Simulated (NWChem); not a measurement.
# One shape, several levels: SO (SMILES O=S)

Wanted: a comparison of 4 runs (UHF/STO-3G, UHF/3-21G, UB3LYP/6-31G*) of SO. 

Program for the calculation: NWChem 7.3.0.

2 further runs of the same task are left out: 2 set aside as unsound or not needed.

**Experimental background.**

Sulphur monoxide is a diatomic radical with a X ³Σ⁻ ground state. The ground-state values below come from millimetre-wave to terahertz rotational spectroscopy of the gas at room temperature, the radical being made in a DC discharge [1]. Their uncertainties are one standard deviation.

The rotational constant B of the ground vibrational level is 21523.55568 ± 0.00026 MHz for ³²S¹⁶O, 21102.73094 ± 0.00043 MHz for ³⁴S¹⁶O, 20677.80826 ± 0.00076 MHz for ³²S¹⁷O and 19929.27860 ± 0.00042 MHz for ³²S¹⁸O [1]. Zero-point vibration places B for the main species roughly 0.4% below the equilibrium constant, a difference far larger than the experimental error.

The electron spin-spin constant λ, equal to half the zero-field splitting parameter D, is 158254.386 ± 0.008 MHz (about 5.3 cm⁻¹) in ³²S¹⁶O and 158236.11 ± 0.04 MHz in ³²S¹⁸O [1]. For ¹⁷O in ³²S¹⁷O, the hyperfine structure gives a Fermi contact constant b_F of −39.784 ± 0.017 MHz, a dipolar constant c of 95.359 ± 0.030 MHz and a quadrupole coupling eQq of −3.737 ± 0.078 MHz [1].

Excited states of ³²S¹⁶O were measured by Fourier-transform ultraviolet absorption in a microwave discharge seeded with SO₂ [2]. The term energies of single vibrational levels, counted from the minimum of the ground-state potential, are 39491.262 ± 0.027 cm⁻¹ for A ³Π (v=2), 44954.26 ± 0.16 cm⁻¹ for B ³Σ⁻ (v=5) and 45420.583 ± 0.079 cm⁻¹ for C ³Π (v=1) [2]. They are therefore neither equilibrium term energies nor transition energies from the lowest level. The rotational constants of the same levels are 0.56824 ± 0.00010, 0.4738 ± 0.0005 and 0.56302 ± 0.00024 cm⁻¹ respectively [2].

The spin-orbit constant is 155.416 ± 0.016 cm⁻¹ in A (v=2) and −181.858 ± 0.092 cm⁻¹ in C (v=1), while λ is 3.051 ± 0.012 cm⁻¹ in B (v=8) [2]. The constants given for the B and C levels are deperturbed: the effect of interactions between levels has been removed through a model [2].

Morse potentials give equilibrium bond lengths of 1.77526 ± 0.00005 Å for the B state, valid up to v=14, and 1.65708 ± 0.00006 Å for the C state, valid up to v=4 [2]. Both lengths depend on the assumed form of the curve.

A further absorption band has been tentatively assigned to a ¹Π upper state. Under that assumption the state has an equilibrium term energy of 55397 ± 5 cm⁻¹, a harmonic wavenumber of 1321 ± 5 cm⁻¹ and an equilibrium rotational constant of 0.766 ± 0.010 cm⁻¹ [2]. These three constants stand or fall with the assignment.

Sources

[1] "Rare isotopic species of sulphur monoxide: the rotational spectrum in the THz region" (2015, arXiv:1509.06566)
[2] "Ultraviolet photoabsorption in the $B\,{}^3{\Sigma}^- - X\,{}^3{\Sigma}^-$ and $C\,{}^3{\Pi} - X\,{}^3{\Sigma}^-$ band systems of SO sulphur isotopologues" (2023, arXiv:2301.05230)

The runs below aren't set against these values.

**1. The structure to begin with**

SO: 2 atoms, total charge 0, spin state triplet. As SMILES, `O=S`. The bond length is the measured one.

Bond lengths: O1–S2 1.481 Å.

**2. Energy and forces at UHF/STO-3G (run 1)**

Contents of run.py:

```python
from ase import Atoms
from ase.calculators.nwchem import NWChem

system = Atoms('OS', positions=[
    [0.000000, 0.000000, 0.000000],
    [0.000000, 0.000000, 1.481087],
])

calc = NWChem(
    label='sp',
    theory='scf',
    memory='2200 mb',
    basis='STO-3G',
    basispar='spherical bse',
    scf={'nopen': '2', 'uhf': None, 'thresh': '1e-08', 'maxiter': '80'},
)
system.calc = calc

forces = system.get_forces()
print("Total energy (eV):", round(system.get_potential_energy(), 6))
print("forces (eV/A):")
for s, f in zip(system.symbols, forces):
    print(f"{s:2s} {f[0]:10.5f} {f[1]:10.5f} {f[2]:10.5f}")
```

On the command line:

```console
$ export ASE_NWCHEM_COMMAND="nwchem PREFIX.nwi > PREFIX.nwo"
$ python run.py
```

Output:

```text
Total energy (eV): -12706.510855
forces (eV/A):
O     0.00000    0.00000   -4.28222
S    -0.00000   -0.00000    4.28222
```

The calculator wrote sp.nwi:

```
title "sp"

permanent_dir sp

scratch_dir sp

start sp

geometry units angstrom nocenter noautosym noautoz
  O  0.0000000000000000e+00 0.0000000000000000e+00 0.0000000000000000e+00
  S  0.0000000000000000e+00 0.0000000000000000e+00 1.4810870000000000e+00
end

memory 2200 mb

basis spherical bse noprint
   * library STO-3G
end

scf
  nopen 2
  uhf
  thresh 1e-08
  maxiter 80
end

task scf gradient
```

sp.nwo:

```text
Northwest Computational Chemistry Package (NWChem) 7.3.0
             --------------------------------------------------------

           Job information
           ---------------

    nwchem branch   = 7.3.0
    use scalapack   = T
    input           = sp.nwi
    prefix          = sp.
    data base       = sp/sp.db
    status          = startup
    nproc           =        1

           Memory information
           ------------------

[... 5 lines left out ...]
    hardfail = no
[... 92 lines left out ...]
 1-e energy   =    -742.271950
[... 9 lines left out ...]
 Convergence threshold     :          1.000E-08
[... 16 lines left out ...]
      One electron energy =   -740.637434587805
[... 9 lines left out ...]
          Final alpha eigenvalues
[... 128 lines left out ...]
                     UHF Final Beta Molecular Orbital Analysis
[... 158 lines left out ...]
                 ----------------------------------------
                 |  Time  |  1-e(secs)   |  2-e(secs)   |
                 ----------------------------------------
                 |  CPU   |       0.00   |       0.03   |
                 ----------------------------------------
                 |  WALL  |       0.00   |       0.03   |
                 ----------------------------------------

 Task  times  cpu:        0.1s     wall:        0.1s
 Total times  cpu:        0.1s     wall:        0.1s
```

It took 0.9 s on 1 thread of AMD EPYC 9R45 (Zen 5), shared host; peak memory 0.099 GiB.

**3. Energy and forces at UHF/3-21G (run 2)**

Contents of calc.nw:

```
start calc
title "sulfur oxide"
memory total 2200 mb
charge 0
geometry units angstroms noautosym nocenter noautoz
 O      0.000000     0.000000     0.000000
 S      0.000000     0.000000     1.481087
end
basis spherical bse
 * library 3-21G
end
scf
 triplet
 uhf
 thresh 1e-08
 maxiter 80
end
task scf gradient
```

On the command line:

```console
$ nwchem calc.nw > calc.out
```

Output:

```text
[...]
  functions       =    22
[...]
  wavefunction    = UHF
[...]
         Total SCF energy =   -469.939460131168
      One electron energy =   -740.425901929975
      Two electron energy =    224.753349906189
 Nuclear repulsion energy =     45.733091892618
                       Sz =      1.0000
                 Sz(Sz+1) =      2.0000
                      S^2 =      2.0177
[...]
                         UHF ENERGY GRADIENTS
    atom               coordinates                        gradient
                 x          y          z           x          y          z
   1 O       0.000000   0.000000   0.000000    0.000000   0.000000   0.117738
   2 S       0.000000   0.000000   2.798849   -0.000000  -0.000000  -0.117738
[...]
```

It took 0.74 s on 1 thread of AMD EPYC 9R45 (Zen 5), shared host; peak memory 0.099 GiB.

Run 3 isn't shown in full; the table further down has it.

**4. Energy and forces at UB3LYP/6-31G(d) (Cartesian functions) (run 4)**

Contents of input.xyz:

```xyz
2
OS gradient
O      0.000000     0.000000     0.000000
S      0.000000     0.000000     1.481087
```

Contents of input.nw:

```
echo
START input
TITLE "OS gradient"
memory stack 880 mb heap 220 mb global 1100 mb

GEOMETRY units angstrom noautosym nocenter noautoz
 load input.xyz
END

BASIS cartesian
 * library 6-31G*
END

DFT
 xc b3lyp
 mult 3
 grid xfine
 convergence energy 1e-08
 maxiter 100
 mulliken
END

TASK dft gradient
```

On the command line:

```console
$ nwchem input.nw > input.out
```

Output:

```text
[...]
          Wavefunction type:  spin polarized.
          No. of atoms     :     2
          No. of electrons :    24
[...]
          Charge           :     0
          Spin multiplicity:     3
[...]
          AO basis - number of functions:    34
[...]
              XC Information
              --------------
                         B3LYP Method XC Potential
                     Hartree-Fock (Exact) Exchange  0.200
                        Slater Exchange Functional  0.800 local
                    Becke 1988 Exchange Functional  0.720 non-local
              Lee-Yang-Parr Correlation Functional  0.810
                  VWN I RPA Correlation Functional  0.190 local
[...]
 d= 0,ls=0.0,diis     1   -473.2906873479 -5.19D+02  1.83D-02  1.26D-01     0.3
[...]
 d= 0,ls=0.0,diis     9   -473.3511739823 -2.05D-09  3.19D-06  2.82D-08     1.9
[...]
         Total DFT energy =     -473.351173982337
      One electron energy =     -743.639171608094
           Coulomb energy =      258.796931394775
    Exchange-Corr. energy =      -34.242025661636
 Nuclear repulsion energy =       45.733091892618
[...]
      <S2> =      2.0062 (Exact =     2.0000)
[...]
  wavefunction    = open shell
                         DFT ENERGY GRADIENTS
    atom               coordinates                        gradient
                 x          y          z           x          y          z
   1 O       0.000000   0.000000   0.000000   -0.000000  -0.000000   0.039258
   2 S       0.000000   0.000000   2.798849    0.000000   0.000000  -0.039258
[...]
```

It took 2.8 s on 1 thread of AMD EPYC 9R45 (Zen 5), shared host; peak memory 0.11 GiB.

**5. Overview of the runs**

| run | level | iteration cap | module | energy (Eh) | dipole moment (D) | HOMO energy (eV) | LUMO energy (eV) | wall time |
| --- | --- | --- | --- | --- | --- | --- | --- | --- |
| 1 | UHF/STO-3G | 80 | scf | -466.955665 | 0.61 | -7.62 | 6.75 | 0.9 s |
| 2 | UHF/3-21G | 80 | scf | -469.939460 | 1.39 | -11.36 | 1.61 | 0.74 s |
| 3 | UB3LYP/6-31G* (spherical functions) | 100 | dft | -473.346891 | 1.49 | -7.02 | -3.27 | 2.5 s |
| 4 | UB3LYP/6-31G* (Cartesian functions) | 100 | dft | -473.351174 | 1.50 | -7.03 | -3.27 | 2.8 s |

**6. Outcome**

| quantity | value |
| --- | --- |
| run 4: total energy | -473.35117 Eh |
| run 4: dipole moment | 1.50 D |
| run 4: HOMO energy (highest over α and β) | -7.03 eV |
| run 4: LUMO energy (lowest over α and β) | -3.27 eV |
| run 4: ⟨S²⟩ | 2.006 |
| run 4: largest force on an atom | 2.019 eV/Å |

**Reading.** The dipole moment (its size) runs from 0.61 D (UHF/STO-3G) to 1.50 D (UB3LYP/6-31G*). The two ends differ in method and basis. In run 1 the basis is minimal, so the values are rough. All runs together took 7 s, the longest 2.8 s.
